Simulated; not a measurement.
According to DFT-PBEsol with PAW potentials, YN in the rock salt structure (Fm-3m) relaxes to a = 4.856 Å. N has 6 nearest neighbours from 2.43 Å (octahedral); Y has 6 nearest neighbours from 2.43 Å (octahedral). Against the elements it lies at -1.84 eV/atom, with no fitted shifts.

The Kohn–Sham gap is 0.07 eV (indirect). The valence maximum lies at Γ and the conduction minimum at X (3 equivalent valleys). HSE06 on the same cell gives 1.05 eV. Gap from PBEsol with spin–orbit coupling: 0.05 eV. Electrons at the band edge weigh 0.084, 0.084, 1.3 mₑ (principal values).

The bulk modulus is 171 GPa.

Measured, for comparison: a (Å) 4.877 [temperature not stated; as given in G. Soto, M.G. Moreno-Armenta, A. Reyes-Serrato, Computational Materials Science (2007), arXiv:cond-mat/0703568] against 4.856; ΔH_f (eV/atom) -1.55 [room temperature; 298 K; as given in Rico Friedrich, Stefano Curtarolo, The Journal of Chemical Physics (2024), arXiv:2310.18187] against -1.84. The calculation is for a static lattice.

The cell was relaxed with PBEsol under the symmetry of its start. The run is not spin-polarised. The references are the lowest solids computed at this level, not always the standard phases (solids in place of the gases). Spin–orbit coupling is left out wherever it is not named.

Potentials: the later of the program's two PAW sets.
